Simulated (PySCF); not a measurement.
# The bond of N2, level by level

What are the lowest state that PBE0 finds, the bond length, vibrational wavenumber and bond energy of N2, and how much do these hang on the method?

Method: N 3-21G, no relativity; program: PySCF 2.14.0.

## (1) The job

Settings of the job:

- atoms: N, N
- charge: 0
- basis: N 3-21G
- Hamiltonian: no relativity
- basis functions: 18
- electrons treated: 14
- masses in u: 14.0031, 14.0031
- levels: PBE0, PBE, r²SCAN, B3LYP, r²SCANh, M06, CAM-B3LYP, HF, MP2, SCS-MP2, CCSD, CCSD(T)
- grid: 80 radial by 434 angular points
- occupations: held fixed by the projection of orbital angular momentum
- dissociation limit: N + N, each in its ground configuration
- starting distance in angstrom: 1.310
- values of 2S to try: 0, 2, 4

Run with:

```sh
$ OMP_NUM_THREADS=1 python dia.py task.json out
```

The runs that follow: The PBE0 curve of the state that the search chose; Excited determinants; PBE (GGA); r²SCAN (meta-GGA); B3LYP (global hybrid GGA); r²SCANh; M06; CAM-B3LYP; RHF (mean field); Correlated methods on the Hartree–Fock reference.

Before running it: what results should come out? Wanted: for each run, Re; ωe; De.

**Answer**, as computed:

Lowest PBE0 solution found, without spin–orbit coupling: ¹Σg⁺ (singlet), closed shell. State 2 has its PBE0 minimum 6.03 eV higher. The other levels ran on the lowest alone.

```
      level    Re (Å)  ωe (cm⁻¹)  De (eV)
        RHF     1.083       2612     2.45
    RHF-MP2     1.149       1847     7.48
RHF-SCS-MP2     1.142       1932     7.49
   RHF-CCSD     1.121       2206     6.83
RHF-CCSD(T)     1.127       2138     7.07
        PBE     1.127       2168     9.02
     r²SCAN     1.120       2236     7.74
    r²SCANh     1.114       2285     7.42
      B3LYP     1.113       2291     8.21
       PBE0     1.111       2317     7.92
        M06     1.112       2282     7.56
  CAM-B3LYP     1.107       2356     8.08
   measured  1.097685    2358.57      n/a
```

De is counted to N + N in their ground configurations.

Measured values: Huber and Herzberg, Constants of Diatomic Molecules, 1979.

Differences from the measured constants:

```
      level  Re (mÅ)  ωe (%)
        RHF      -15   +10.7
    RHF-MP2      +51   -21.7
RHF-SCS-MP2      +44   -18.1
   RHF-CCSD      +23    -6.5
RHF-CCSD(T)      +29    -9.4
        PBE      +30    -8.1
     r²SCAN      +22    -5.2
    r²SCANh      +17    -3.1
      B3LYP      +15    -2.9
       PBE0      +13    -1.8
        M06      +14    -3.2
  CAM-B3LYP       +9    -0.1
```

**Reading.** Judged by the measured constants: best bond length CAM-B3LYP (+9 mÅ), worst RHF-MP2 (+51 mÅ); best wavenumber CAM-B3LYP (-0.1 %), worst RHF-MP2 (-21.7 %). Hartree–Fock makes the bond too short and too stiff against this reference, as it mostly does. PBE gives a bond that is too long and too soft, as GGAs tend to. In a basis this small the correlated methods are far from their limit, so the ranking is that of method and basis together. Among the levels with a De in the table, it runs from 2.45 eV (RHF) to 9.02 eV (PBE).

Correlated steps freeze 2 core orbitals. The basis is very small, so these numbers show the basis as much as the molecule.

**Sources of the measured values.**

From Huber and Herzberg, Constants of Diatomic Molecules, 1979, for the gas: bond length Re 1.09769 Å; harmonic wavenumber ωe 2358.57 cm⁻¹.
